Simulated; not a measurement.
With PBE in a plane-wave PAW code, W in the bcc (W type) structure (Im-3m) relaxes to a = 3.184 Å.

Electronic character: metallic (no gap).

An equation-of-state fit gives a bulk modulus of 304 GPa. The relaxed-ion elastic constants in GPa are C11 = 514, C12 = 198, C44 = 142. The elastic constants imply a Debye temperature near 368 K.

Measured, for comparison: a (Å) 3.160 [static lattice; 0 K; as given in Daniel Mejia-Rodriguez, S. B. Trickey, Physical review. B. (2018), arXiv:1807.09216] against 3.184; B₀ (GPa) 312 [static lattice; 0 K; as given in Vázquez-Parga, Fernández-Martínez, Viñes, J. Chem. Theory Comput. (2023), doi:10.1021/acs.jctc.3c00612] against 304; C11 (GPa) 533 [0 K or low temperature; 0 K; as given in Rui Wang, Xiaoxiao Ma, Linfeng Zhang et al., Physical Review Materials (2022), arXiv:2209.12322] against 514. The calculation is for a static lattice.

The PBE relaxation kept the symmetry of its start. The run is not spin-polarised. As this level gives no gap, shear constants depend on the k-mesh and smearing (Fermi–Dirac, 0.1 eV here). Scalar-relativistic: spin–orbit coupling is off unless named, which matters more the heavier the elements.

Potentials: the earlier of the program's two PAW sets.
